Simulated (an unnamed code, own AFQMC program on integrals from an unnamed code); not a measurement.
**CH₃BN (doublet): AFQMC on the coupled-cluster ladder at distance B1–H4 along a hydrogen transfer = 1.293 Å, cc-pVDZ**

Aim: compute CH₃BN (doublet) with auxiliary-field quantum Monte Carlo on the same integrals as coupled cluster, and set the energies side by side.

Method: cc-pVDZ, frozen cores; program: unnamed code, Gaussian basis, and an in-house AFQMC program on its integrals; all values are calculated.

Plan: PBE (unrestricted); r2SCAN (unrestricted); PBE0 (unrestricted); B3LYP (unrestricted); wB97M-V (unrestricted); CCSD(T) on UHF; B2PLYP (unrestricted); CCSDT(Q) on UHF; CCSD(T) on UHF; CCSD(T) on UHF; PBE (unrestricted); r2SCAN (unrestricted); PBE0 (unrestricted); B3LYP (unrestricted); wB97M-V (unrestricted); B2PLYP (unrestricted); Phaseless AFQMC, CISD trial on UHF; CCSD(T) on ROHF; CCSDT(Q) on ROHF; Phaseless AFQMC, CISD trial on ROHF.

21 further runs of the same task are left out: 3 that didn't finish, 18 set aside as unsound or not needed.

## (1) The geometry

The geometry derives from fragments relaxed apart (PBE0/def2-TZVP) and kept rigid, so it is no stationary point. A hydrogen atom is moved between rigid fragments.

6 atoms, charge 0, spin multiplicity 2.

Atoms are counted from 1 here; the program's logs count them from 0.

Bond lengths: B1–H2 1.193 Å, B1–H3 1.193 Å, B1–H4 1.293 Å, H4–C6 1.338 Å, N5–C6 1.160 Å. Angles: H2–B1–H3 120.0°, H2–B1–H4 120.0°, H3–B1–H4 120.0°, B1–H4–C6 180.0°, H4–C6–N5 180.0°.

## (2) PBE (unrestricted)

in.yaml reads:

```yaml
crystal:
  periodic: [false, false, false]
  atoms:
    - {symbol: B, position_ang: [-2.127888, 0.000000, 0.000000]}
    - {symbol: H, position_ang: [-2.724621, 1.033571, 0.000000]}
    - {symbol: H, position_ang: [-2.724621, -1.033571, 0.000000]}
    - {symbol: H, position_ang: [-0.834888, 0.000000, 0.000000]}
    - {symbol: N, position_ang: [1.663196, 0.000000, 0.000000]}
    - {symbol: C, position_ang: [0.503112, 0.000000, 0.000000]}
basis:
  gaussian: {orbitals: cc-pVDZ}
magnetization: {spin_polarized: true, initial_magnetization: 1}
hamiltonian: {xc: {name: PBE}}
output: {orbitals: {seedname: orbitals}}
```

On the command line:

```console
$ dft run in.yaml --threads 1 --pin off --events-out ev --progress --plain --max-ram 5632MiB --backend cpu
```

The program printed:

```text
Functional definition: PBE
  name "PBE"
  cite "Perdew, Burke & Ernzerhof, Phys. Rev. Lett. 77, 3865 (1996) doi:10.1103/PhysRevLett.77.3865"
  parent pbe
  parameter kappa = 0.804
  parameter beta = 0.06672455060314922
  exchange = pbe_x(kappa = kappa, mu = beta*pi^2/3)
  correlation = pbe_c(beta = beta)
706 factors; their error is unknown
mean field evaluation 1: about -3238.6607 eV, gradient 2.9e1 eV
mean field evaluation 2: about -3168.1593 eV, gradient 9.9e1 eV
mean field evaluation 4: about -3242.5469 eV, gradient 5.7e0 eV
mean field evaluation 8: about -3242.7371 eV, gradient 1.2e-1 eV
mean field evaluation 16: about -3242.7096 eV, gradient 6.1e-5 eV
mean field -3242.70956251 eV, -119.1673784346 hartree, gradient 6.1e-5 eV, S^2 0.755446; 3 other end points of the search recorded, 0 dependent functions left out
reference -3242.70958948 eV, -119.1673794259 hartree; 11, 10 occupied and 46, 47 virtual orbitals, 706 factors
Total energy: -3242.70958948 eV, -119.1673794259 hartree
```

It took 1.6 s on 1 thread of AMD EPYC 7R13 (Zen 3), shared host; peak memory 1.6 GiB.

From the report: ⟨S²⟩ of the determinant 0.755 (pure doublet: 0.75).

## (3) r2SCAN (unrestricted)

in.yaml: that of step 2 with these lines changed.

```diff
@@ -12,3 +12,2 @@
 magnetization: {spin_polarized: true, initial_magnetization: 1}
-hamiltonian: {xc: {name: PBE}}
-output: {orbitals: {seedname: orbitals}}
+hamiltonian: {xc: {name: r2SCAN}}
```

Same command.

The program printed:

```text
Functional definition: r2SCAN
  name "r2SCAN"
  cite "Furness, Kaplan, Ning, Perdew & Sun, J. Phys. Chem. Lett. 11, 8208 (2020) doi:10.1021/acs.jpclett.0c02405"
  cite "Furness, Kaplan, Ning, Perdew & Sun, J. Phys. Chem. Lett. 11, 9248 (2020) doi:10.1021/acs.jpclett.0c03077"
  parent r2scan
  parameter k0 = 0.174
  parameter k1 = 0.065
  parameter a1 = 4.9479
  exchange = r2scan_x(k0 = k0, k1 = k1, a1 = a1)
  correlation = r2scan_c
706 factors; their error is unknown
mean field evaluation 1: about -3241.7546 eV, gradient 2.7e1 eV
mean field evaluation 2: about -3185.6335 eV, gradient 9.2e1 eV
mean field evaluation 4: about -3245.0507 eV, gradient 4.3e0 eV
mean field evaluation 8: about -3245.1597 eV, gradient 1.4e-1 eV
mean field evaluation 16: about -3245.1324 eV, gradient 6.4e-4 eV
mean field -3245.13240564 eV, -119.2564162775 hartree, gradient 6.5e-6 eV, S^2 0.763478; 0 other end points of the search recorded, 0 dependent functions left out
reference -3245.13241389 eV, -119.2564165809 hartree; 11, 10 occupied and 46, 47 virtual orbitals, 706 factors
Total energy: -3245.13241389 eV, -119.2564165809 hartree
```

It took 2 s on 1 thread of AMD EPYC 7R13 (Zen 3), shared host; peak memory 1.6 GiB.

From the report: ⟨S²⟩ of the determinant 0.763 (pure doublet: 0.75).

## (4) PBE0 (unrestricted)

in.yaml: that of step 3 with these lines changed.

```diff
@@ -12,2 +12,3 @@
 magnetization: {spin_polarized: true, initial_magnetization: 1}
-hamiltonian: {xc: {name: r2SCAN}}
+hamiltonian: {xc: {name: PBE0}}
+output: {orbitals: {seedname: orbitals}}
```

Launched as before.

The program printed:

```text
Functional definition: PBE0
  name "PBE0"
  cite "Adamo & Barone, J. Chem. Phys. 110, 6158 (1999) doi:10.1063/1.478522"
  cite "Perdew, Burke & Ernzerhof, Phys. Rev. Lett. 77, 3865 (1996) doi:10.1103/PhysRevLett.77.3865"
  parent pbe
  parameter a = 0.25
  parameter kappa = 0.804
  parameter beta = 0.06672455060314922
  exchange = (1 - a)*pbe_x(kappa = kappa, mu = beta*pi^2/3) + a*exact_x
  correlation = pbe_c(beta = beta)
530 factors; integrals over basis functions are off by at most 1.2e-3 eV
mean field evaluation 1: about -3239.8791 eV, gradient 2.5e1 eV
mean field evaluation 2: about -3228.5075 eV, gradient 5.4e1 eV
mean field evaluation 4: about -3242.7329 eV, gradient 2.0e0 eV
mean field evaluation 8: about -3242.9261 eV, gradient 2.3e-1 eV
mean field evaluation 16: about -3242.9283 eV, gradient 5.4e-4 eV
mean field -3242.92827256 eV, -119.1754158808 hartree, gradient 2.6e-5 eV, S^2 0.762137; 0 other end points of the search recorded, 0 dependent functions left out
reference -3242.92829268 eV, -119.1754166201 hartree; 11, 10 occupied and 46, 47 virtual orbitals, 530 factors
Total energy: -3242.92829268 eV, -119.1754166201 hartree
```

Wall time 1.1 s (1 thread of AMD EPYC 7R13 (Zen 3), shared host); peak memory 1.6 GiB.

From the report: ⟨S²⟩ of the determinant 0.762 (pure doublet: 0.75).

## (5) B3LYP (unrestricted)

in.yaml: that of step 4 with these lines changed.

```diff
@@ -12,3 +12,2 @@
 magnetization: {spin_polarized: true, initial_magnetization: 1}
-hamiltonian: {xc: {name: PBE0}}
-output: {orbitals: {seedname: orbitals}}
+hamiltonian: {xc: {name: B3LYP}}
```

Launched as before.

The program printed, cut to the lines that bear on the results:

```text
Functional definition: B3LYP
  name "B3LYP"
  cite "Stephens, Devlin, Chabalowski & Frisch, J. Phys. Chem. 98, 11623 (1994) doi:10.1021/j100096a001"
  cite "Becke, Phys. Rev. A 38, 3098 (1988) doi:10.1103/PhysRevA.38.3098"
  cite "Lee, Yang & Parr, Phys. Rev. B 37, 785 (1988) doi:10.1103/PhysRevB.37.785"
  cite "Vosko, Wilk & Nusair, Can. J. Phys. 58, 1200 (1980) doi:10.1139/p80-159"
[...]
530 factors; integrals over basis functions are off by at most 1.2e-3 eV
[...]
mean field -3247.36297724 eV, -119.3383882720 hartree, gradient 4.0e-5 eV, S^2 0.759126; 0 other end points of the search recorded, 0 dependent functions left out
reference -3247.36317607 eV, -119.3383955789 hartree; 11, 10 occupied and 46, 47 virtual orbitals, 530 factors
Total energy: -3247.36317607 eV, -119.3383955789 hartree
```

Run time: 1.1 s. Hardware: 1 thread of AMD EPYC 7R13 (Zen 3), shared host; peak memory 1.6 GiB.

From the report: ⟨S²⟩ of the determinant 0.759 (pure doublet: 0.75).

## (6) wB97M-V (unrestricted)

in.yaml: that of step 5 with these lines changed.

```diff
@@ -12,2 +12,3 @@
 magnetization: {spin_polarized: true, initial_magnetization: 1}
-hamiltonian: {xc: {name: B3LYP}}
+hamiltonian: {xc: {name: wB97M-V}}
+output: {orbitals: {seedname: orbitals}}
```

Same command.

The program printed, cut to the lines that bear on the results:

```text
Functional definition: wB97M-V
  name "wB97M-V"
  cite "Mardirossian & Head-Gordon, J. Chem. Phys. 144, 214110 (2016) doi:10.1063/1.4952647"
  cite "Becke, J. Chem. Phys. 107, 8554 (1997) doi:10.1063/1.475007"
  cite "Vydrov & Van Voorhis, J. Chem. Phys. 133, 244103 (2010) doi:10.1063/1.3521275"
  # Of w^i u^j: cxij and so on, Table III.
[...]
  gx(w, u) = 1 - cx + cx01*u + cx10*w
  gss(w, u) = css00 + css04*u^4 + css10*w + css20*w^2 + css43*w^4*u^3
  gos(w, u) = cos00 + cos10*w + (cos20 + cos21*u)*w^2 + (cos60 + cos61*u)*w^6
[...]
      + integral(e_c_pw_mod_opposite_spin*gos(b97_w_opposite, b97_u_opposite)) + vv10(b, c)
530 factors; integrals over basis functions are off by at most 1.2e-3 eV
175 factors; integrals over basis functions are off by at most 1.7e-5 eV
[...]
mean field -3245.49258326 eV, -119.2696525608 hartree, gradient 3.8e-5 eV, S^2 0.757444; 0 other end points of the search recorded, 0 dependent functions left out
reference -3245.49261493 eV, -119.2696537249 hartree; 11, 10 occupied and 46, 47 virtual orbitals, 530 factors
Total energy: -3245.49261493 eV, -119.2696537249 hartree
```

It took 3.7 s on 1 thread of AMD EPYC 7R13 (Zen 3), shared host; peak memory 1.6 GiB.

From the report: ⟨S²⟩ of the determinant 0.757 (pure doublet: 0.75).

## (7) CCSD(T) on UHF

in.yaml: that of step 6 with these lines changed.

```diff
@@ -12,3 +12,2 @@
 magnetization: {spin_polarized: true, initial_magnetization: 1}
-hamiltonian: {xc: {name: wB97M-V}}
-output: {orbitals: {seedname: orbitals}}
+correlation: {method: ccsd_t, electrons: outside_noble_gas, hamiltonian_folder: ham}
```

On the command line:

```console
$ dft run in.yaml --threads 1 --pin off --events-out ev --progress --plain --max-ram 16896MiB --backend cuda --devices 0, --max-vram 18GiB
```

The program printed, cut to the lines that bear on the results:

```text
Functional definition: HF
  name "HF"
  cite "Fock, Z. Phys. 61, 126 (1930) doi:10.1007/BF01340294"
  parent pbe
[...]
530 factors; integrals over basis functions are off by at most 1.2e-3 eV
[...]
mean field -3226.99697744 eV, -118.5899515838 hartree, gradient 5.0e-6 eV, S^2 1.002141; 4 other end points of the search recorded, 0 dependent functions left out
determinant -3226.99697744 eV, -118.5899515838 hartree, with singles and doubles -3237.59074231 eV, -118.9792652621 hartree
determinant -3224.15383673 eV, -118.4854680900 hartree, with singles and doubles -3235.40705721 eV, -118.8990163146 hartree
determinant -3221.28784272 eV, -118.3801447527 hartree, with singles and doubles -3231.13916612 eV, -118.7421742101 hartree
3 core orbitals not correlated: weight in the atoms' cores, before any rotation towards them, 1.000 or more for the frozen orbitals, at most 0.000 for the correlated occupied ones
reference -3226.99697744 eV, -118.5899515838 hartree; 8, 7 occupied and 46, 47 virtual orbitals, 530 factors
second order -9.30412733 eV of doubles, -0.00000000 eV of singles
cycle   1  -10.59360690 eV  change    1.6e-4 eV  update   2.1e-3
[...]
cycle   8  -10.59448095 eV  change   -1.2e-6 eV  update   9.6e-6
perturbative correction -0.39643150 eV, -0.0145685890 hartree
Total energy: -3237.98788989 eV, -118.9938601664 hartree
```

Run time: 10 s. Hardware: 1 × NVIDIA H100 80GB HBM3 with 1 thread of AMD EPYC 7R13 (Zen 3), shared host; peak host memory 1.6 GiB.

From the report: ⟨S²⟩ of the determinant 1.002 (pure doublet: 0.75); correlation -10.9909 eV; T1 0.045; largest double amplitude 0.10.

This run also writes the integrals to the folder ham.

## (8) B2PLYP (unrestricted)

in.yaml: that of step 7 with these lines changed.

```diff
@@ -12,2 +12,3 @@
 magnetization: {spin_polarized: true, initial_magnetization: 1}
-correlation: {method: ccsd_t, electrons: outside_noble_gas, hamiltonian_folder: ham}
+hamiltonian: {xc: {name: B2PLYP}}
+correlation: {electrons: outside_noble_gas}
```

On the command line:

```console
$ dft run in.yaml --threads 1 --pin off --events-out ev --progress --plain --max-ram 5632MiB --backend cpu
```

The program printed, cut to the lines that bear on the results:

```text
Functional definition: B2PLYP
  name "B2PLYP"
  cite "Grimme, J. Chem. Phys. 124, 034108 (2006) doi:10.1063/1.2148954"
  cite "Becke, Phys. Rev. A 38, 3098 (1988) doi:10.1103/PhysRevA.38.3098"
  cite "Lee, Yang & Parr, Phys. Rev. B 37, 785 (1988) doi:10.1103/PhysRevB.37.785"
[...]
530 factors; integrals over basis functions are off by at most 1.2e-3 eV
[...]
mean field -3240.34755161 eV, -119.0805761351 hartree, gradient 2.1e-6 eV, S^2 0.780773; 0 other end points of the search recorded, 0 dependent functions left out
3 core orbitals not correlated: weight in the atoms' cores, before any rotation towards them, 1.000 or more for the frozen orbitals, at most 0.000 for the correlated occupied ones
reference -3240.34767834 eV, -119.0805807923 hartree; 8, 7 occupied and 46, 47 virtual orbitals, 530 factors
second order -12.55724251 eV of doubles, -0.00000000 eV of singles
Total energy: -3243.73813381 eV, -119.2051777330 hartree
```

It took 1.4 s on 1 thread of AMD EPYC 7R13 (Zen 3), shared host; peak memory 1.6 GiB.

From the report: ⟨S²⟩ of the determinant 0.781 (pure doublet: 0.75).

## (9) CCSDT(Q) on UHF

in.yaml: that of step 8 with these lines changed.

```diff
@@ -12,3 +12,2 @@
 magnetization: {spin_polarized: true, initial_magnetization: 1}
-hamiltonian: {xc: {name: B2PLYP}}
-correlation: {electrons: outside_noble_gas}
+correlation: {method: ccsdt_q, electrons: outside_noble_gas}
```

On the command line:

```console
$ dft run in.yaml --threads 1 --pin off --events-out ev --progress --plain --max-ram 16896MiB --backend cuda --devices 0, --max-vram 18GiB
```

The program printed, cut to the lines that bear on the results:

```text
Functional definition: HF
  name "HF"
  cite "Fock, Z. Phys. 61, 126 (1930) doi:10.1007/BF01340294"
  parent pbe
[...]
1035 factors; integrals over basis functions are off by at most 2.4e-7 eV
[...]
mean field -3226.99700626 eV, -118.5899526431 hartree, gradient 5.0e-6 eV, S^2 1.002139; 4 other end points of the search recorded, 0 dependent functions left out
determinant -3226.99700626 eV, -118.5899526431 hartree, with singles and doubles -3237.59075151 eV, -118.9792656000 hartree
determinant -3224.15387127 eV, -118.4854693591 hartree, with singles and doubles -3235.40707163 eV, -118.8990168449 hartree
determinant -3221.28787491 eV, -118.3801459357 hartree, with singles and doubles -3231.13918488 eV, -118.7421748995 hartree
3 core orbitals not correlated: weight in the atoms' cores, before any rotation towards them, 1.000 or more for the frozen orbitals, at most 0.000 for the correlated occupied ones
reference -3226.99700626 eV, -118.5899526431 hartree; 8, 7 occupied and 46, 47 virtual orbitals, 1035 factors
second order -9.30414363 eV of doubles, -0.00000000 eV of singles
cycle   1  -9.77626215 eV  change   -4.7e-1 eV  update   1.2e-1
[...]
cycle  23  -11.03348566 eV  change    4.1e-7 eV  update   2.8e-7
perturbative correction -0.04619485 eV, -0.0016976294 hartree
Total energy: -3238.07668678 eV, -118.9971233919 hartree
```

Wall time 22 s (1 × NVIDIA H100 80GB HBM3 with 1 thread of AMD EPYC 7R13 (Zen 3), shared host); peak host memory 1.6 GiB.

From the report: ⟨S²⟩ of the determinant 1.002 (pure doublet: 0.75); correlation -11.0797 eV; T1 0.047; largest double amplitude 0.11.

## (10) CCSD(T) on UHF

in.yaml: that of step 9 with these lines changed.

```diff
@@ -10,4 +10,4 @@
 basis:
-  gaussian: {orbitals: cc-pVDZ}
+  gaussian: {orbitals: def2-TZVPP}
 magnetization: {spin_polarized: true, initial_magnetization: 1}
-correlation: {method: ccsdt_q, electrons: outside_noble_gas}
+correlation: {method: ccsd_t, electrons: outside_noble_gas}
```

Same command.

The program printed, cut to the lines that bear on the results:

```text
Functional definition: HF
  name "HF"
  cite "Fock, Z. Phys. 61, 126 (1930) doi:10.1007/BF01340294"
  parent pbe
[...]
811 factors; integrals over basis functions are off by at most 1.3e-3 eV
[...]
mean field -3227.97403921 eV, -118.6258579417 hartree, gradient 7.9e-6 eV, S^2 1.003933; 1 other end points of the search recorded, 0 dependent functions left out
determinant -3227.97403921 eV, -118.6258579417 hartree, with singles and doubles -3240.61427767 eV, -119.0903781372 hartree
determinant -3225.09918009 eV, -118.5202088174 hartree, with singles and doubles -3238.39004766 eV, -119.0086391918 hartree
3 core orbitals not correlated: weight in the atoms' cores, before any rotation towards them, 1.000 or more for the frozen orbitals, at most 0.000 for the correlated occupied ones
reference -3227.97403921 eV, -118.6258579417 hartree; 8, 7 occupied and 124, 125 virtual orbitals, 811 factors
second order -11.38231900 eV of doubles, -0.00000000 eV of singles
cycle   1  -12.46716768 eV  change   -8.9e-1 eV  update   2.6e-2
[...]
cycle  10  -12.51149623 eV  change   -6.5e-6 eV  update   1.0e-5
perturbative correction -0.59153857 eV, -0.0217386416 hartree
Total energy: -3241.07707401 eV, -119.1073855890 hartree
```

It took 7.5 s on 1 × NVIDIA H100 80GB HBM3 with 1 thread of AMD EPYC 7R13 (Zen 3), shared host; peak host memory 1.6 GiB.

From the report: ⟨S²⟩ of the determinant 1.004 (pure doublet: 0.75); correlation -13.1030 eV; T1 0.045; largest double amplitude 0.07.

## (11) CCSD(T) on UHF

in.yaml: that of step 10 with these lines changed.

```diff
@@ -10,3 +10,3 @@
 basis:
-  gaussian: {orbitals: def2-TZVPP}
+  gaussian: {orbitals: "def2-QZVPP.json"}
 magnetization: {spin_polarized: true, initial_magnetization: 1}
```

Launched as before.

The program printed, cut to the lines that bear on the results:

```text
Functional definition: HF
  name "HF"
  cite "Fock, Z. Phys. 61, 126 (1930) doi:10.1007/BF01340294"
  parent pbe
[...]
1575 factors; integrals over basis functions are off by at most 1.1e-3 eV
[...]
mean field -3228.11470492 eV, -118.6310273112 hartree, gradient 8.1e-6 eV, S^2 1.004514; 0 other end points of the search recorded, 0 dependent functions left out
3 core orbitals not correlated: weight in the atoms' cores, before any rotation towards them, 1.000 or more for the frozen orbitals, at most 0.000 for the correlated occupied ones
reference -3228.11470492 eV, -118.6310273112 hartree; 8, 7 occupied and 250, 251 virtual orbitals, 1575 factors
second order -12.13485122 eV of doubles, -0.00000000 eV of singles
cycle   1  -12.26375669 eV  change   -1.3e-1 eV  update   1.2e-1
[...]
cycle  14  -13.11988468 eV  change   -1.0e-5 eV  update   4.3e-6
perturbative correction -0.64661845 eV, -0.0237627897 hartree
Total energy: -3241.88120805 eV, -119.1369369700 hartree
```

It took 21 s on 1 × NVIDIA H100 80GB HBM3 with 1 thread of AMD EPYC 7R13 (Zen 3), shared host; peak host memory 1.6 GiB.

From the report: ⟨S²⟩ of the determinant 1.005 (pure doublet: 0.75); correlation -13.7665 eV; T1 0.045; largest double amplitude 0.05.

## (12) PBE (unrestricted)

in.yaml: that of step 11 with these lines changed.

```diff
@@ -10,4 +10,5 @@
 basis:
-  gaussian: {orbitals: "def2-QZVPP.json"}
+  gaussian: {orbitals: def2-TZVP}
 magnetization: {spin_polarized: true, initial_magnetization: 1}
-correlation: {method: ccsd_t, electrons: outside_noble_gas}
+hamiltonian: {xc: {name: PBE}}
+output: {orbitals: {seedname: orbitals}}
```

On the command line:

```console
$ dft run in.yaml --threads 1 --pin off --events-out ev --progress --plain --max-ram 5632MiB --backend cpu
```

The program printed:

```text
Functional definition: PBE
  name "PBE"
  cite "Perdew, Burke & Ernzerhof, Phys. Rev. Lett. 77, 3865 (1996) doi:10.1103/PhysRevLett.77.3865"
  parent pbe
  parameter kappa = 0.804
  parameter beta = 0.06672455060314922
  exchange = pbe_x(kappa = kappa, mu = beta*pi^2/3)
  correlation = pbe_c(beta = beta)
636 factors; their error is unknown
mean field evaluation 1: about -3238.2409 eV, gradient 3.6e1 eV
mean field evaluation 2: about -3159.1919 eV, gradient 1.0e2 eV
mean field evaluation 4: about -3243.3461 eV, gradient 9.5e0 eV
mean field evaluation 8: about -3243.8330 eV, gradient 1.6e-1 eV
mean field evaluation 16: about -3243.8213 eV, gradient 5.9e-4 eV
mean field evaluation 32: about -3243.5067 eV, gradient 5.9e0 eV
mean field -3243.82132092 eV, -119.2082348028 hartree, gradient 3.0e-5 eV, S^2 0.756001; 3 other end points of the search recorded, 0 dependent functions left out
reference -3243.82135876 eV, -119.2082361932 hartree; 11, 10 occupied and 100, 101 virtual orbitals, 636 factors
Total energy: -3243.82135876 eV, -119.2082361932 hartree
```

It took 3.2 s on 1 thread of AMD EPYC 7R13 (Zen 3), shared host; peak memory 1.6 GiB.

From the report: ⟨S²⟩ of the determinant 0.756 (pure doublet: 0.75).

## (13) r2SCAN (unrestricted)

in.yaml: that of step 12 with these lines changed.

```diff
@@ -12,3 +12,2 @@
 magnetization: {spin_polarized: true, initial_magnetization: 1}
-hamiltonian: {xc: {name: PBE}}
-output: {orbitals: {seedname: orbitals}}
+hamiltonian: {xc: {name: r2SCAN}}
```

Launched as before.

The program printed:

```text
Functional definition: r2SCAN
  name "r2SCAN"
  cite "Furness, Kaplan, Ning, Perdew & Sun, J. Phys. Chem. Lett. 11, 8208 (2020) doi:10.1021/acs.jpclett.0c02405"
  cite "Furness, Kaplan, Ning, Perdew & Sun, J. Phys. Chem. Lett. 11, 9248 (2020) doi:10.1021/acs.jpclett.0c03077"
  parent r2scan
  parameter k0 = 0.174
  parameter k1 = 0.065
  parameter a1 = 4.9479
  exchange = r2scan_x(k0 = k0, k1 = k1, a1 = a1)
  correlation = r2scan_c
636 factors; their error is unknown
mean field evaluation 1: about -3241.5497 eV, gradient 3.3e1 eV
mean field evaluation 2: about -3179.3497 eV, gradient 9.7e1 eV
mean field evaluation 4: about -3245.8906 eV, gradient 7.2e0 eV
mean field evaluation 8: about -3246.1858 eV, gradient 2.1e-1 eV
mean field evaluation 16: about -3246.1740 eV, gradient 2.7e-3 eV
mean field -3246.17401609 eV, -119.2946947555 hartree, gradient 1.4e-5 eV, S^2 0.765107; 0 other end points of the search recorded, 0 dependent functions left out
reference -3246.17402953 eV, -119.2946952495 hartree; 11, 10 occupied and 100, 101 virtual orbitals, 636 factors
Total energy: -3246.17402953 eV, -119.2946952495 hartree
```

Run time: 3.4 s. Hardware: 1 thread of AMD EPYC 7R13 (Zen 3), shared host; peak memory 1.6 GiB.

From the report: ⟨S²⟩ of the determinant 0.765 (pure doublet: 0.75).

(Continued in part 2 of 2.)
